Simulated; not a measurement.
# AlNH (doublet): PBE, r2SCAN, PBE0, B3LYP, wB97M-V, B2PLYP, RPA-PBE over vertical spin and charge gaps, cc-pVTZ, part 2 of 3

Gaussian basis; cc-pVTZ, all electrons in the functionals, frozen cores in the correlation of double hybrids and RPA. The steps go on from the part before.

## Step 13: PBE0, charge 1, triplet

in.yaml

```yaml
crystal:
  periodic: [false, false, false]
  atoms:
    - {symbol: Al, position_ang: [0.000000, 0.032676, 0.636525]}
    - {symbol: N, position_ang: [0.000000, -0.106661, -1.095305]}
    - {symbol: H, position_ang: [0.000000, 0.607486, -1.818390]}
basis:
  gaussian: {orbitals: cc-pVTZ}
total_charge: 1
magnetization: {spin_polarized: true, initial_magnetization: 2}
hamiltonian: {xc: {name: PBE0}}
output: {forces: true, orbitals: {seedname: orbitals}}
```

Command:

```sh
> dft run in.yaml --threads 1 --pin off --events-out ev --progress --plain --max-ram 4096MiB --backend cpu
```

The log of the run, cut to the lines that bear on the results:

```text
Functional definition: PBE0
  name "PBE0"
  cite "Adamo & Barone, J. Chem. Phys. 110, 6158 (1999) doi:10.1063/1.478522"
  cite "Perdew, Burke & Ernzerhof, Phys. Rev. Lett. 77, 3865 (1996) doi:10.1103/PhysRevLett.77.3865"
  parent pbe
[...]
523 factors; their error is unknown
[...]
mean field -8088.46399483 eV, -297.2455692521 hartree, gradient 1.6e-5 eV, S^2 2.013449; 1 other end points of the search recorded, 0 dependent functions left out
[...]
reference -8088.46401992 eV, -297.2455701741 hartree; 11, 9 occupied and 67, 69 virtual orbitals, 523 factors
Total energy: -8088.46401992 eV, -297.2455701741 hartree
Atom 0 at     0.000000     0.032676     0.636525 Å, force     0.000000     0.141266     1.640566 eV/Å
Atom 1 at     0.000000    -0.106661    -1.095305 Å, force     0.000000    -0.368989    -1.432476 eV/Å
Atom 2 at     0.000000     0.607486    -1.818390 Å, force    -0.000000     0.227723    -0.208089 eV/Å
Dipole moment:    -0.000000     0.210549     0.450954 e Å
```

Wall time 1.4 s (1 thread of AMD EPYC 7R13, shared host).

From the report: ⟨S²⟩ of the determinant 2.013 (pure triplet: 2.00).

From charge 0, doublet: +827.4 kJ/mol.

## Step 14: B3LYP, charge 0, doublet

in.yaml

```yaml
crystal:
  periodic: [false, false, false]
  atoms:
    - {symbol: Al, position_ang: [0.000000, 0.032676, 0.636525]}
    - {symbol: N, position_ang: [0.000000, -0.106661, -1.095305]}
    - {symbol: H, position_ang: [0.000000, 0.607486, -1.818390]}
basis:
  gaussian: {orbitals: cc-pVTZ}
magnetization: {spin_polarized: true, initial_magnetization: 1}
hamiltonian: {xc: {name: B3LYP}}
```

Launched as before.

The log of the run, cut to the lines that bear on the results:

```text
Functional definition: B3LYP
  name "B3LYP"
  cite "Stephens, Devlin, Chabalowski & Frisch, J. Phys. Chem. 98, 11623 (1994) doi:10.1021/j100096a001"
  cite "Becke, Phys. Rev. A 38, 3098 (1988) doi:10.1103/PhysRevA.38.3098"
  cite "Lee, Yang & Parr, Phys. Rev. B 37, 785 (1988) doi:10.1103/PhysRevB.37.785"
  cite "Vosko, Wilk & Nusair, Can. J. Phys. 58, 1200 (1980) doi:10.1139/p80-159"
[...]
520 factors; their error is unknown
[...]
mean field -8102.63375129 eV, -297.7662981976 hartree, gradient 1.2e-5 eV, S^2 0.777310; 1 other end points of the search recorded, 0 dependent functions left out
reference -8102.63392729 eV, -297.7663046652 hartree; 11, 10 occupied and 67, 68 virtual orbitals, 520 factors
Total energy: -8102.63392729 eV, -297.7663046652 hartree
```

Run time: 2.5 s. Hardware: 1 thread of AMD EPYC 7R13, shared host.

From the report: ⟨S²⟩ of the determinant 0.777 (pure doublet: 0.75).

## Step 15: B3LYP, charge 0, quartet

in.yaml: that of step 14 with these lines changed.

```diff
@@ -8,3 +8,3 @@
   gaussian: {orbitals: cc-pVTZ}
-magnetization: {spin_polarized: true, initial_magnetization: 1}
+magnetization: {spin_polarized: true, initial_magnetization: 3}
 hamiltonian: {xc: {name: B3LYP}}
```

Same command.

The log of the run, cut to the lines that bear on the results:

```text
Functional definition: B3LYP
  name "B3LYP"
  cite "Stephens, Devlin, Chabalowski & Frisch, J. Phys. Chem. 98, 11623 (1994) doi:10.1021/j100096a001"
  cite "Becke, Phys. Rev. A 38, 3098 (1988) doi:10.1103/PhysRevA.38.3098"
  cite "Lee, Yang & Parr, Phys. Rev. B 37, 785 (1988) doi:10.1103/PhysRevB.37.785"
  cite "Vosko, Wilk & Nusair, Can. J. Phys. 58, 1200 (1980) doi:10.1139/p80-159"
[...]
520 factors; their error is unknown
[...]
mean field -8099.51103669 eV, -297.6515405525 hartree, gradient 6.1e-6 eV, S^2 3.756010; 9 other end points of the search recorded, 0 dependent functions left out
reference -8099.51121630 eV, -297.6515471530 hartree; 12, 9 occupied and 66, 69 virtual orbitals, 520 factors
Total energy: -8099.51121630 eV, -297.6515471530 hartree
```

Run time: 7.5 s. Hardware: 1 thread of AMD EPYC 7R13, shared host.

From the report: ⟨S²⟩ of the determinant 3.756 (pure quartet: 3.75).

From charge 0, doublet: +301.3 kJ/mol.

## Step 16: B3LYP, charge 1, singlet

in.yaml: that of step 15 with these lines changed.

```diff
@@ -8,3 +8,4 @@
   gaussian: {orbitals: cc-pVTZ}
-magnetization: {spin_polarized: true, initial_magnetization: 3}
+total_charge: 1
+magnetization: {spin_polarized: true, initial_magnetization: 0}
 hamiltonian: {xc: {name: B3LYP}}
```

Same command.

The log of the run, cut to the lines that bear on the results:

```text
Functional definition: B3LYP
  name "B3LYP"
  cite "Stephens, Devlin, Chabalowski & Frisch, J. Phys. Chem. 98, 11623 (1994) doi:10.1021/j100096a001"
  cite "Becke, Phys. Rev. A 38, 3098 (1988) doi:10.1103/PhysRevA.38.3098"
  cite "Lee, Yang & Parr, Phys. Rev. B 37, 785 (1988) doi:10.1103/PhysRevB.37.785"
  cite "Vosko, Wilk & Nusair, Can. J. Phys. 58, 1200 (1980) doi:10.1139/p80-159"
[...]
520 factors; their error is unknown
[...]
mean field -8093.77136163 eV, -297.4406113847 hartree, gradient 4.4e-6 eV, S^2 1.005619; 6 other end points of the search recorded, 0 dependent functions left out
reference -8093.77154392 eV, -297.4406180838 hartree; 10, 10 occupied and 68, 68 virtual orbitals, 520 factors
Total energy: -8093.77154392 eV, -297.4406180838 hartree
```

Wall time 7.5 s (1 thread of AMD EPYC 7R13, shared host).

From the report: ⟨S²⟩ of the determinant 1.006 (pure singlet: 0.00). The determinant is far from a pure spin state, so its energy mixes those of several spin states (harmless only where they are near-degenerate, as at dissociation).

From charge 0, doublet: +855.1 kJ/mol.

## Step 17: B3LYP, charge 1, triplet

in.yaml: that of step 16 with these lines changed.

```diff
@@ -9,3 +9,3 @@
 total_charge: 1
-magnetization: {spin_polarized: true, initial_magnetization: 0}
+magnetization: {spin_polarized: true, initial_magnetization: 2}
 hamiltonian: {xc: {name: B3LYP}}
```

Launched as before.

The log of the run, cut to the lines that bear on the results:

```text
Functional definition: B3LYP
  name "B3LYP"
  cite "Stephens, Devlin, Chabalowski & Frisch, J. Phys. Chem. 98, 11623 (1994) doi:10.1021/j100096a001"
  cite "Becke, Phys. Rev. A 38, 3098 (1988) doi:10.1103/PhysRevA.38.3098"
  cite "Lee, Yang & Parr, Phys. Rev. B 37, 785 (1988) doi:10.1103/PhysRevB.37.785"
  cite "Vosko, Wilk & Nusair, Can. J. Phys. 58, 1200 (1980) doi:10.1139/p80-159"
[...]
520 factors; their error is unknown
[...]
mean field -8093.92370587 eV, -297.4462099320 hartree, gradient 5.2e-6 eV, S^2 2.012203; 1 other end points of the search recorded, 0 dependent functions left out
reference -8093.92388731 eV, -297.4462166000 hartree; 11, 9 occupied and 67, 69 virtual orbitals, 520 factors
Total energy: -8093.92388731 eV, -297.4462166000 hartree
```

Wall time 1.2 s (1 thread of AMD EPYC 7R13, shared host).

From the report: ⟨S²⟩ of the determinant 2.012 (pure triplet: 2.00).

From charge 0, doublet: +840.4 kJ/mol.

## Step 18: wB97M-V, charge 0, doublet

in.yaml: that of step 17 with these lines changed.

```diff
@@ -8,4 +8,4 @@
   gaussian: {orbitals: cc-pVTZ}
-total_charge: 1
-magnetization: {spin_polarized: true, initial_magnetization: 2}
-hamiltonian: {xc: {name: B3LYP}}
+magnetization: {spin_polarized: true, initial_magnetization: 1}
+hamiltonian: {xc: {name: wB97M-V}}
+output: {orbitals: {seedname: orbitals}}
```

The command is unchanged.

The log of the run, cut to the lines that bear on the results:

```text
Functional definition: wB97M-V
  name "wB97M-V"
  cite "Mardirossian & Head-Gordon, J. Chem. Phys. 144, 214110 (2016) doi:10.1063/1.4952647"
  cite "Becke, J. Chem. Phys. 107, 8554 (1997) doi:10.1063/1.475007"
  cite "Vydrov & Van Voorhis, J. Chem. Phys. 133, 244103 (2010) doi:10.1063/1.3521275"
  # Of w^i u^j: cxij and so on, Table III.
[...]
  gx(w, u) = 1 - cx + cx01*u + cx10*w
[...]
      + integral(e_c_pw_mod_opposite_spin*gos(b97_w_opposite, b97_u_opposite)) + vv10(b, c)
508 factors; their error is unknown
111 factors; integrals over basis functions are off by at most 8.3e-5 eV
[...]
mean field -8100.99096238 eV, -297.7059268187 hartree, gradient 1.3e-6 eV, S^2 0.770988; 3 other end points of the search recorded, 0 dependent functions left out
reference -8100.99099769 eV, -297.7059281161 hartree; 11, 10 occupied and 67, 68 virtual orbitals, 508 factors
Total energy: -8100.99099769 eV, -297.7059281161 hartree
```

It took 9.5 s on 1 thread of AMD EPYC 7R13, shared host; peak memory 0.27 GiB.

From the report: ⟨S²⟩ of the determinant 0.771 (pure doublet: 0.75).

## Step 19: wB97M-V, charge 0, quartet

in.yaml: that of step 18 with these lines changed.

```diff
@@ -8,4 +8,4 @@
   gaussian: {orbitals: cc-pVTZ}
-magnetization: {spin_polarized: true, initial_magnetization: 1}
+magnetization: {spin_polarized: true, initial_magnetization: 3}
 hamiltonian: {xc: {name: wB97M-V}}
-output: {orbitals: {seedname: orbitals}}
+output: {forces: true, orbitals: {seedname: orbitals}}
```

Launched as before.

The log of the run:

```text
Functional definition: wB97M-V
  name "wB97M-V"
  cite "Mardirossian & Head-Gordon, J. Chem. Phys. 144, 214110 (2016) doi:10.1063/1.4952647"
  cite "Becke, J. Chem. Phys. 107, 8554 (1997) doi:10.1063/1.475007"
  cite "Vydrov & Van Voorhis, J. Chem. Phys. 133, 244103 (2010) doi:10.1063/1.3521275"
  # Of w^i u^j: cxij and so on, Table III.
  parameter omega = 0.3/bohr
  parameter cx = 0.15
  parameter cx01 = 1.007
  parameter cx10 = 0.259
  parameter css00 = 0.443
  parameter css04 = -1.437
  parameter css10 = -4.535
  parameter css20 = -3.390
  parameter css43 = 4.278
  parameter cos00 = 1.000
  parameter cos10 = 1.358
  parameter cos20 = 2.924
  parameter cos21 = -8.812
  parameter cos60 = -1.390
  parameter cos61 = 9.142
  parameter b = 6.0
  parameter c = 0.01
  gx(w, u) = 1 - cx + cx01*u + cx10*w
  gss(w, u) = css00 + css04*u^4 + css10*w + css20*w^2 + css43*w^4*u^3
  gos(w, u) = cos00 + cos10*w + (cos20 + cos21*u)*w^2 + (cos60 + cos61*u)*w^6
  exchange = spin_sum(e_x_unif_sr(omega)*gx(b97_w, b97_u_x)) + cx*exact_x_sr(omega) + exact_x_lr(omega)
  correlation = spin_sum(e_c_pw_mod_same_spin*gss(b97_w, b97_u_same))
      + integral(e_c_pw_mod_opposite_spin*gos(b97_w_opposite, b97_u_opposite)) + vv10(b, c)
508 factors; their error is unknown
111 factors; integrals over basis functions are off by at most 8.3e-5 eV
mean field evaluation 1: about -8095.3414 eV, gradient 2.3e1 eV
mean field evaluation 2: about -8095.3920 eV, gradient 2.3e1 eV
mean field evaluation 4: about -8097.6722 eV, gradient 4.6e-1 eV
mean field evaluation 8: about -8097.6819 eV, gradient 6.0e-2 eV
mean field evaluation 16: about -8097.6880 eV, gradient 2.8e-4 eV
mean field evaluation 32: about -8097.6975 eV, gradient 1.7e-5 eV
mean field -8097.69745931 eV, -297.5848928132 hartree, gradient 4.9e-6 eV, S^2 3.755608; 6 other end points of the search recorded, 0 dependent functions left out
the calculation of the forces begins
reference -8097.69749229 eV, -297.5848940250 hartree; 12, 9 occupied and 66, 69 virtual orbitals, 508 factors
Total energy: -8097.69749229 eV, -297.5848940250 hartree
Atom 0 at     0.000000     0.032676     0.636525 Å, force     0.000001     0.390514     2.693642 eV/Å
Atom 1 at     0.000000    -0.106661    -1.095305 Å, force    -0.000001    -0.581084    -2.922142 eV/Å
Atom 2 at     0.000000     0.607486    -1.818390 Å, force     0.000000     0.190570     0.228500 eV/Å
Dipole moment:     0.033186     0.168896    -0.077585 e Å
```

Wall time 17 s (1 thread of AMD EPYC 7R13, shared host); peak memory 0.27 GiB.

From the report: ⟨S²⟩ of the determinant 3.756 (pure quartet: 3.75).

From charge 0, doublet: +317.8 kJ/mol.

## Step 20: wB97M-V, charge 1, singlet

in.yaml: that of step 19 with these lines changed.

```diff
@@ -8,4 +8,5 @@
   gaussian: {orbitals: cc-pVTZ}
-magnetization: {spin_polarized: true, initial_magnetization: 3}
+total_charge: 1
+magnetization: {spin_polarized: true, initial_magnetization: 0}
 hamiltonian: {xc: {name: wB97M-V}}
-output: {forces: true, orbitals: {seedname: orbitals}}
+output: {orbitals: {seedname: orbitals}}
```

Launched as before.

The log of the run, cut to the lines that bear on the results:

```text
Functional definition: wB97M-V
  name "wB97M-V"
  cite "Mardirossian & Head-Gordon, J. Chem. Phys. 144, 214110 (2016) doi:10.1063/1.4952647"
  cite "Becke, J. Chem. Phys. 107, 8554 (1997) doi:10.1063/1.475007"
  cite "Vydrov & Van Voorhis, J. Chem. Phys. 133, 244103 (2010) doi:10.1063/1.3521275"
  # Of w^i u^j: cxij and so on, Table III.
[...]
  gx(w, u) = 1 - cx + cx01*u + cx10*w
[...]
      + integral(e_c_pw_mod_opposite_spin*gos(b97_w_opposite, b97_u_opposite)) + vv10(b, c)
508 factors; their error is unknown
111 factors; integrals over basis functions are off by at most 8.3e-5 eV
[...]
mean field -8092.21109962 eV, -297.3832728135 hartree, gradient 5.0e-6 eV, S^2 1.004459; 6 other end points of the search recorded, 0 dependent functions left out
reference -8092.21113671 eV, -297.3832741762 hartree; 10, 10 occupied and 68, 68 virtual orbitals, 508 factors
Total energy: -8092.21113671 eV, -297.3832741762 hartree
```

Run time: 29 s. Hardware: 1 thread of AMD EPYC 7R13, shared host; peak memory 0.26 GiB.

From the report: ⟨S²⟩ of the determinant 1.004 (pure singlet: 0.00). The determinant is far from a pure spin state, so its energy mixes those of several spin states (harmless only where they are near-degenerate, as at dissociation).

From charge 0, doublet: +847.1 kJ/mol.

## Step 21: wB97M-V, charge 1, triplet

in.yaml: that of step 20 with these lines changed.

```diff
@@ -9,4 +9,4 @@
 total_charge: 1
-magnetization: {spin_polarized: true, initial_magnetization: 0}
+magnetization: {spin_polarized: true, initial_magnetization: 2}
 hamiltonian: {xc: {name: wB97M-V}}
-output: {orbitals: {seedname: orbitals}}
+output: {forces: true, orbitals: {seedname: orbitals}}
```

Launched as before.

The log of the run:

```text
Functional definition: wB97M-V
  name "wB97M-V"
  cite "Mardirossian & Head-Gordon, J. Chem. Phys. 144, 214110 (2016) doi:10.1063/1.4952647"
  cite "Becke, J. Chem. Phys. 107, 8554 (1997) doi:10.1063/1.475007"
  cite "Vydrov & Van Voorhis, J. Chem. Phys. 133, 244103 (2010) doi:10.1063/1.3521275"
  # Of w^i u^j: cxij and so on, Table III.
  parameter omega = 0.3/bohr
  parameter cx = 0.15
  parameter cx01 = 1.007
  parameter cx10 = 0.259
  parameter css00 = 0.443
  parameter css04 = -1.437
  parameter css10 = -4.535
  parameter css20 = -3.390
  parameter css43 = 4.278
  parameter cos00 = 1.000
  parameter cos10 = 1.358
  parameter cos20 = 2.924
  parameter cos21 = -8.812
  parameter cos60 = -1.390
  parameter cos61 = 9.142
  parameter b = 6.0
  parameter c = 0.01
  gx(w, u) = 1 - cx + cx01*u + cx10*w
  gss(w, u) = css00 + css04*u^4 + css10*w + css20*w^2 + css43*w^4*u^3
  gos(w, u) = cos00 + cos10*w + (cos20 + cos21*u)*w^2 + (cos60 + cos61*u)*w^6
  exchange = spin_sum(e_x_unif_sr(omega)*gx(b97_w, b97_u_x)) + cx*exact_x_sr(omega) + exact_x_lr(omega)
  correlation = spin_sum(e_c_pw_mod_same_spin*gss(b97_w, b97_u_same))
      + integral(e_c_pw_mod_opposite_spin*gos(b97_w_opposite, b97_u_opposite)) + vv10(b, c)
508 factors; their error is unknown
111 factors; integrals over basis functions are off by at most 8.3e-5 eV
mean field evaluation 1: about -8081.2361 eV, gradient 5.1e1 eV
mean field evaluation 2: about -8067.5979 eV, gradient 6.6e1 eV
mean field evaluation 4: about -8092.3602 eV, gradient 1.3e0 eV
mean field evaluation 8: about -8092.3975 eV, gradient 1.5e-1 eV
mean field evaluation 16: about -8092.4052 eV, gradient 6.9e-4 eV
mean field -8092.40521450 eV, -297.3904064036 hartree, gradient 3.5e-5 eV, S^2 2.012083; 1 other end points of the search recorded, 0 dependent functions left out
the calculation of the forces begins
reference -8092.40525111 eV, -297.3904077492 hartree; 11, 9 occupied and 67, 69 virtual orbitals, 508 factors
Total energy: -8092.40525111 eV, -297.3904077492 hartree
Atom 0 at     0.000000     0.032676     0.636525 Å, force     0.000000     0.180668     1.829792 eV/Å
Atom 1 at     0.000000    -0.106661    -1.095305 Å, force    -0.000000    -0.425158    -1.663367 eV/Å
Atom 2 at     0.000000     0.607486    -1.818390 Å, force     0.000000     0.244490    -0.166424 eV/Å
Dipole moment:    -0.000000     0.209818     0.458597 e Å
```

Wall time 9 s (1 thread of AMD EPYC 7R13, shared host); peak memory 0.26 GiB.

From the report: ⟨S²⟩ of the determinant 2.012 (pure triplet: 2.00).

From charge 0, doublet: +828.4 kJ/mol.

## Step 22: B2PLYP, charge 0, doublet

in.yaml

```yaml
crystal:
  periodic: [false, false, false]
  atoms:
    - {symbol: Al, position_ang: [0.000000, 0.032676, 0.636525]}
    - {symbol: N, position_ang: [0.000000, -0.106661, -1.095305]}
    - {symbol: H, position_ang: [0.000000, 0.607486, -1.818390]}
basis:
  gaussian: {orbitals: cc-pVTZ}
magnetization: {spin_polarized: true, initial_magnetization: 1}
hamiltonian: {xc: {name: B2PLYP}}
correlation: {electrons: outside_noble_gas}
```

The command is unchanged.

The log of the run, cut to the lines that bear on the results:

```text
Functional definition: B2PLYP
  name "B2PLYP"
  cite "Grimme, J. Chem. Phys. 124, 034108 (2006) doi:10.1063/1.2148954"
  cite "Becke, Phys. Rev. A 38, 3098 (1988) doi:10.1103/PhysRevA.38.3098"
  cite "Lee, Yang & Parr, Phys. Rev. B 37, 785 (1988) doi:10.1103/PhysRevB.37.785"
[...]
476 factors; integrals over basis functions are off by at most 1.1e-3 eV
[...]
mean field -8095.45230513 eV, -297.5023849189 hartree, gradient 5.2e-6 eV, S^2 0.816426; 2 other end points of the search recorded, 0 dependent functions left out
6 core orbitals not correlated: weight in the atoms' cores, before any rotation towards them, 1.000 or more for the frozen orbitals, at most 0.000 for the correlated occupied ones
reference -8095.45241716 eV, -297.5023890360 hartree; 5, 4 occupied and 67, 68 virtual orbitals, 476 factors
second order -8.04779420 eV of doubles, -0.00000000 eV of singles
Total energy: -8097.62532160 eV, -297.5822418010 hartree
```

Run time: 5.5 s. Hardware: 1 thread of AMD EPYC 7R13, shared host.

From the report: ⟨S²⟩ of the determinant 0.816 (pure doublet: 0.75).

(Part 2 of 3 ends here.)
